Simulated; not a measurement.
**CH₅ (doublet): one geometry, many settings at distance C1–H5 along a hydrogen transfer = 1.301 Å**

What do other methods and options give for CH₅ (doublet) at this geometry, and how long do they take?

Program: an electronic-structure code, Gaussian basis. Level of theory: the settings change from run to run. These are calculated values, not measurements.

5 further runs of the same task are left out: 3 that didn't finish, 2 set aside as unsound or not needed.

### 1 What is computed

The geometry derives from fragments relaxed apart (PBE0/def2-TZVP) and kept rigid, so it is no stationary point. A hydrogen atom is moved between rigid fragments.

6 atoms, charge 0, spin multiplicity 2.

Atoms are counted from 1 here; the program's logs count them from 0.

Bond lengths: C1–H2 1.090 Å, C1–H3 1.090 Å, C1–H4 1.090 Å, C1–H5 1.301 Å. Angles: H2–C1–H3 109.5°, H2–C1–H4 109.5°, H2–C1–H5 109.5°, H3–C1–H4 109.5°, H3–C1–H5 109.5°, H4–C1–H5 109.5°.

### 2 CCSD(T) on ROHF/cc-pVDZ

in.yaml

```yaml
crystal:
  periodic: [false, false, false]
  atoms:
    - {symbol: C, position_ang: [-0.150176, 0.000000, 0.000000]}
    - {symbol: H, position_ang: [-0.513381, 1.027301, 0.000000]}
    - {symbol: H, position_ang: [-0.513381, -0.513650, 0.889668]}
    - {symbol: H, position_ang: [-0.513381, -0.513650, -0.889669]}
    - {symbol: H, position_ang: [1.150824, 0.000000, 0.000000]}
    - {symbol: H, position_ang: [2.178824, 0.000000, 0.000000]}
basis:
  gaussian: {orbitals: cc-pVDZ}
magnetization: {spin_polarized: false, initial_magnetization: 1}
correlation: {method: ccsd_t, electrons: outside_noble_gas}
scf: {lower_state_search: off}
```

The run is started by

```console
> dft run in.yaml --threads 1 --pin off --events-out ev --progress --plain --max-ram 2393MiB
```

Log:

```text
Functional definition: HF
  name "HF"
  cite "Fock, Z. Phys. 61, 126 (1930) doi:10.1007/BF01340294"
  parent pbe
  exchange = exact_x
  correlation = 0
these checks for a lower state are left out or cut short: stability, starts, cluster_reference, orbital_swaps, neighbouring_geometries, increment
348 factors; integrals over basis functions are off by at most 9.5e-4 eV
mean field evaluation 1: about -1105.2152 eV, gradient 1.6e1 eV
mean field evaluation 2: about -1105.2150 eV, gradient 1.6e1 eV
mean field evaluation 4: about -1106.1445 eV, gradient 2.2e0 eV
mean field evaluation 8: about -1106.2032 eV, gradient 8.8e-2 eV
mean field -1106.20332031 eV, -40.6522222099 hartree, gradient 1.3e-6 eV, S^2 0.750000; 0 other end points of the search recorded, 0 dependent functions left out
1 core orbitals not correlated: weight in the atoms' cores, before any rotation towards them, 1.000 or more for the frozen orbitals, at most 0.000 for the correlated occupied ones
reference -1106.20332031 eV, -40.6522222099 hartree; 5, 4 occupied and 33, 34 virtual orbitals, 348 factors
second order -4.74660158 eV of doubles, -0.11207229 eV of singles
cycle   1  -5.37106929 eV  change   -5.1e-1 eV  update   5.0e-2
cycle   2  -5.56324830 eV  change   -1.9e-1 eV  update   2.0e-2
cycle   3  -5.58906315 eV  change   -2.6e-2 eV  update   8.5e-3
cycle   4  -5.59096025 eV  change   -1.9e-3 eV  update   4.0e-3
cycle   5  -5.59109347 eV  change   -1.3e-4 eV  update   1.2e-3
cycle   6  -5.59106285 eV  change    3.1e-5 eV  update   2.5e-4
cycle   7  -5.59107808 eV  change   -1.5e-5 eV  update   6.1e-5
cycle   8  -5.59106661 eV  change    1.1e-5 eV  update   1.8e-5
cycle   9  -5.59106596 eV  change    6.5e-7 eV  update   4.5e-6
perturbative correction -0.12587907 eV, -0.0046259704 hartree
Total energy: -1111.92026533 eV, -40.8623160644 hartree
Checks for a lower state left out: stability, starts, cluster_reference, orbital_swaps, neighbouring_geometries, increment
```

Run time: 0.66 s. Hardware: 1 thread of AMD EPYC 7R13, shared host.

From the report: correlation -5.7169 eV; T1 0.023; largest double amplitude 0.06.

### 3 CASSCF(9,7)/cc-pVDZ

Changes to in.yaml since step 2:

```diff
@@ -12,3 +12,2 @@
 magnetization: {spin_polarized: false, initial_magnetization: 1}
-correlation: {method: ccsd_t, electrons: outside_noble_gas}
-scf: {lower_state_search: off}
+correlation: {active_space: {window: {electrons: 9, orbitals: 7}}}
```

Same command.

Log:

```text
Functional definition: HF
  name "HF"
  cite "Fock, Z. Phys. 61, 126 (1930) doi:10.1007/BF01340294"
  parent pbe
  exchange = exact_x
  correlation = 0
348 factors; integrals over basis functions are off by at most 9.5e-4 eV
mean field evaluation 1: about -1105.2152 eV, gradient 1.6e1 eV
mean field evaluation 2: about -1105.2150 eV, gradient 1.6e1 eV
mean field evaluation 4: about -1106.1445 eV, gradient 2.2e0 eV
mean field evaluation 8: about -1106.2032 eV, gradient 8.8e-2 eV
mean field -1106.20332031 eV, -40.6522222099 hartree, gradient 1.3e-6 eV, S^2 0.750000; 0 other end points of the search recorded, 0 dependent functions left out
reference -1106.20332031 eV, -40.6522222099 hartree; 6, 5 occupied and 33, 34 virtual orbitals, 348 factors
state -1107.45625282 eV, -40.6982666305 hartree
Total energy: -1107.45625282 eV, -40.6982666305 hartree
```

Wall time 1.2 s (1 thread of AMD EPYC 7R13, shared host).

From the report: 735 determinants; active occupations 2.00, 2.00, 1.98, 1.97, 1.00, 0.03, 0.02.

### 4 CCSDT/cc-pVDZ

Changes to in.yaml since step 3:

```diff
@@ -12,2 +12,3 @@
 magnetization: {spin_polarized: false, initial_magnetization: 1}
-correlation: {active_space: {window: {electrons: 9, orbitals: 7}}}
+hamiltonian: {xc: {name: PBE0}}
+correlation: {method: ccsdt, electrons: outside_noble_gas}
```

Launched as before.

Log:

```text
Functional definition: PBE0
  name "PBE0"
  cite "Adamo & Barone, J. Chem. Phys. 110, 6158 (1999) doi:10.1063/1.478522"
  cite "Perdew, Burke & Ernzerhof, Phys. Rev. Lett. 77, 3865 (1996) doi:10.1103/PhysRevLett.77.3865"
  parent pbe
  parameter a = 0.25
  parameter kappa = 0.804
  parameter beta = 0.06672455060314922
  exchange = (1 - a)*pbe_x(kappa = kappa, mu = beta*pi^2/3) + a*exact_x
  correlation = pbe_c(beta = beta)
711 factors; integrals over basis functions are off by at most 2.0e-7 eV
mean field evaluation 1: about -1110.8797 eV, gradient 3.3e1 eV
mean field evaluation 2: about -1110.8768 eV, gradient 3.3e1 eV
mean field evaluation 4: about -1113.9286 eV, gradient 2.6e0 eV
mean field evaluation 8: about -1113.9646 eV, gradient 4.0e-2 eV
mean field evaluation 16: about -1113.9646 eV, gradient 7.8e-6 eV
mean field -1113.96464375 eV, -40.9374455855 hartree, gradient 7.8e-6 eV, S^2 0.750000; 0 other end points of the search recorded, 0 dependent functions left out
1 core orbitals not correlated: weight in the atoms' cores, before any rotation towards them, 1.000 or more for the frozen orbitals, at most 0.000 for the correlated occupied ones
reference -1106.07746679 eV, -40.6475971784 hartree; 5, 4 occupied and 33, 34 virtual orbitals, 711 factors
second order -4.85240336 eV of doubles, -0.21831114 eV of singles
cycle   1  -5.50593407 eV  change   -4.4e-1 eV  update   5.5e-2
cycle   2  -5.77064393 eV  change   -2.6e-1 eV  update   2.2e-2
cycle   3  -5.84738597 eV  change   -7.7e-2 eV  update   8.3e-3
cycle   4  -5.84055158 eV  change    6.8e-3 eV  update   2.8e-3
cycle   5  -5.84334067 eV  change   -2.8e-3 eV  update   1.1e-3
cycle   6  -5.84349373 eV  change   -1.5e-4 eV  update   4.9e-4
cycle   7  -5.84359439 eV  change   -1.0e-4 eV  update   1.5e-4
cycle   8  -5.84369123 eV  change   -9.7e-5 eV  update   6.3e-5
cycle   9  -5.84366273 eV  change    2.8e-5 eV  update   2.3e-5
cycle  10  -5.84364445 eV  change    1.8e-5 eV  update   7.8e-6
cycle  11  -5.84365453 eV  change   -1.0e-5 eV  update   2.7e-6
cycle  12  -5.84365465 eV  change   -1.2e-7 eV  update   1.0e-6
Total energy: -1111.92112144 eV, -40.8623475257 hartree
```

Run time: 3.9 s. Hardware: 1 thread of AMD EPYC 7R13, shared host.

From the report: correlation -5.8437 eV; T1 0.019; largest double amplitude 0.06. The orbitals are Kohn-Sham ones, so correlation energy and T1 don't compare with those on Hartree-Fock orbitals.

### 5 CCSDT/6-31G*

Changes to in.yaml since step 4:

```diff
@@ -10,5 +10,6 @@
 basis:
-  gaussian: {orbitals: cc-pVDZ}
-magnetization: {spin_polarized: false, initial_magnetization: 1}
-hamiltonian: {xc: {name: PBE0}}
+  gaussian: {orbitals: "6-31G*"}
+magnetization: {spin_polarized: true, initial_magnetization: 1}
+hamiltonian: {xc: {name: r2SCAN}}
 correlation: {method: ccsdt, electrons: outside_noble_gas}
+output: {forces: true}
```

The command is unchanged.

Log:

```text
Functional definition: r2SCAN
  name "r2SCAN"
  cite "Furness, Kaplan, Ning, Perdew & Sun, J. Phys. Chem. Lett. 11, 8208 (2020) doi:10.1021/acs.jpclett.0c02405"
  cite "Furness, Kaplan, Ning, Perdew & Sun, J. Phys. Chem. Lett. 11, 9248 (2020) doi:10.1021/acs.jpclett.0c03077"
  parent r2scan
  parameter k0 = 0.174
  parameter k1 = 0.065
  parameter a1 = 4.9479
  exchange = r2scan_x(k0 = k0, k1 = k1, a1 = a1)
  correlation = r2scan_c
500 factors; integrals over basis functions are off by at most 1.5e-7 eV
mean field evaluation 1: about -1111.1277 eV, gradient 2.7e1 eV
mean field evaluation 2: about -1111.1217 eV, gradient 2.7e1 eV
mean field evaluation 4: about -1114.6548 eV, gradient 1.8e0 eV
mean field evaluation 8: about -1114.6800 eV, gradient 1.6e-2 eV
mean field evaluation 16: about -1114.6800 eV, gradient 3.1e-6 eV
mean field -1114.68001457 eV, -40.9637349782 hartree, gradient 3.4e-6 eV, S^2 0.760114; 0 other end points of the search recorded, 0 dependent functions left out
1 core orbitals not correlated: weight in the atoms' cores, before any rotation towards them, 1.000 or more for the frozen orbitals, at most 0.000 for the correlated occupied ones
reference -1106.08547863 eV, -40.6478916079 hartree; 5, 4 occupied and 19, 20 virtual orbitals, 500 factors
second order -3.95149603 eV of doubles, -0.11664318 eV of singles
cycle   1  -4.41356308 eV  change   -3.5e-1 eV  update   5.8e-2
cycle   2  -4.63916444 eV  change   -2.3e-1 eV  update   2.3e-2
cycle   3  -4.73327836 eV  change   -9.4e-2 eV  update   1.1e-2
cycle   4  -4.72835703 eV  change    4.9e-3 eV  update   3.4e-3
cycle   5  -4.73004232 eV  change   -1.7e-3 eV  update   9.4e-4
cycle   6  -4.73010333 eV  change   -6.1e-5 eV  update   3.4e-4
cycle   7  -4.73019952 eV  change   -9.6e-5 eV  update   1.3e-4
cycle   8  -4.73025439 eV  change   -5.5e-5 eV  update   5.8e-5
cycle   9  -4.73022375 eV  change    3.1e-5 eV  update   2.1e-5
cycle  10  -4.73022794 eV  change   -4.2e-6 eV  update   5.8e-6
cycle  11  -4.73023514 eV  change   -7.2e-6 eV  update   2.0e-6
cycle  12  -4.73023458 eV  change    5.6e-7 eV  update   6.9e-7
the calculation of the forces begins
Total energy: -1110.81571321 eV, -40.8217245226 hartree
Atom 0 at    -0.150176     0.000000     0.000000 Å, force     0.559204     0.000017    -0.000000 eV/Å
Atom 1 at    -0.513381     1.027301     0.000000 Å, force     0.247559     0.278436    -0.000000 eV/Å
Atom 2 at    -0.513381    -0.513650     0.889668 Å, force     0.247554    -0.139226     0.241144 eV/Å
Atom 3 at    -0.513381    -0.513650    -0.889669 Å, force     0.247554    -0.139226    -0.241144 eV/Å
Atom 4 at     1.150824     0.000000     0.000000 Å, force    -1.871731    -0.000000     0.000000 eV/Å
Atom 5 at     2.178824     0.000000     0.000000 Å, force     0.569859    -0.000000    -0.000000 eV/Å
Dipole moment:    -0.138889    -0.000000    -0.000000 e Å
```

Wall time 8.5 s (1 thread of AMD EPYC 7R13, shared host); peak memory 0.25 GiB.

From the report: ⟨S²⟩ of the determinant 0.760 (pure doublet: 0.75); correlation -4.7302 eV; T1 0.010; largest double amplitude 0.08. The orbitals are Kohn-Sham ones, so correlation energy and T1 don't compare with those on Hartree-Fock orbitals.

### 6 All runs side by side

Where basis and cores are those of an earlier UCCSDT(Q)/cc-pVDZ run (-1111.9399 eV), and the state is the same kind, the miss against it is given.

```
                            level         correlated  functions  energy (eV)  from UCCSDT(Q) (meV)    time
          CCSD(T) on ROHF/cc-pVDZ  outside noble gas         39   -1111.9203                  19.6  0.66 s
              CASSCF(9,7)/cc-pVDZ                            39   -1107.4563                4483.7   1.2 s
 CCSDT/cc-pVDZ (on PBE0 orbitals)  outside noble gas         39   -1111.9211                  18.8   3.9 s
CCSDT/6-31G* (on r2SCAN orbitals)  outside noble gas         25   -1110.8157                         8.5 s
```

### 7 Summary of results

```
quantity                                     value
    runs                                         4
quickest           CCSD(T) on ROHF/cc-pVDZ, 0.66 s
 slowest  CCSDT/6-31G* (on r2SCAN orbitals), 8.5 s
```

What this shows: Total energies in different bases, with other cores or another treatment of relativity can't be set against each other. CCSDT/6-31G* (on r2SCAN orbitals) took 13 times as long as CCSD(T) on ROHF/cc-pVDZ; the jobs differ in more than the method. Among the correlated runs with a miss given, it spans +19 to +20 meV. Hartree-Fock, CASSCF and CASCI lack dynamic correlation by design. Cores frozen from Kohn-Sham orbitals shift the total energy.
